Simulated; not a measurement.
Data sheet: Sr (DFT)

Sr:
```cif
data_Sr4
_chemical_formula_sum 'Sr4'
_space_group_name_H-M_alt 'Fm-3m'
_space_group_IT_number 225
_space_group_name_Hall '-F 4 2 3'
_cell_length_a 5.92899
_cell_length_b 5.92899
_cell_length_c 5.92899
_cell_angle_alpha 90.000
_cell_angle_beta 90.000
_cell_angle_gamma 90.000
loop_
_atom_site_label
_atom_site_type_symbol
_atom_site_symmetry_multiplicity
_atom_site_Wyckoff_symbol
_atom_site_fract_x
_atom_site_fract_y
_atom_site_fract_z
_atom_site_occupancy
Sr1 Sr 4 a 0.00000 0.00000 0.00000 1
```
(The calculation used a cell of 1 atom; values per cell refer to that cell.)

Space group Fm-3m (No. 225), fcc (Cu type); conventional cell a = b = c = 5.9290 Å, α = β = γ = 90.00°.

Method: the unnamed program at the PBE+D3(BJ) level (PAW). The cell and atoms are relaxed at this level. Other levels are named where they apply.

Cell and energy:

```yaml
volume_per_atom: 52.11 Å³
density: 2.79 g/cm³
```

Electronic structure:

```yaml
electronic_character: metallic (no gap)
Density of states at the Fermi level: 0.68 states/eV per atom (mean over ±0.08 eV)
```

Mechanics:

```yaml
Bulk modulus (Birch–Murnaghan fit): 125 kbar
Pressure derivative B′: 3.7
Elastic constants (relaxed ions, GPa): C11 = 15.7, C12 = 11.1, C44 = 12.5
mechanical_stability: stable (all eigenvalues of C positive)
hill_bulk_and_shear_moduli: 12.7 and 6.5 GPa
Young's modulus: 16.6 GPa
Poisson's ratio: 0.28
debye_temperature_from_the_elastic_constants: 135 K
```

Measured values beside these (the calculation is for a static lattice, so differences also hold thermal and zero-point effects unless the basis says static lattice):

| quantity | measured | PBE+D3(BJ) | basis and source |
|---|---|---|---|
| a (Å) | 6.045 | 5.929 | static lattice; 0 K; as given in Gábor I. Csonka, John P. Perdew, Adrienn Ruzsinszky et al., Physical Review B (2009), arXiv:0903.4037 |
| B₀ (GPa) | 12.5 | 12.5 | static lattice; 0 K; corrected for temperature and zero-point phonon effects; as given in H. Levämäki, M. P. J. Punkkinen, K. Kokko et al., Physical Review B (2014), arXiv:1402.3671 |
| C11 (GPa) | 15.0 | 15.7 | temperature not stated; as given in Michael J. Mehl, Dimitrios A. Papaconstantopoulos, Physical review. B, Condensed matter (1996), arXiv:mtrl-th/9602003 |

The cell was relaxed with PBE+D3(BJ) under the symmetry of its start. The pairwise dispersion correction was not fitted to metals. As this level gives no gap, shear constants depend on the k-mesh and smearing (Fermi–Dirac, 0.1 eV here). Spin–orbit coupling is left out wherever it is not named.

Potentials: the later of the program's two PAW sets.
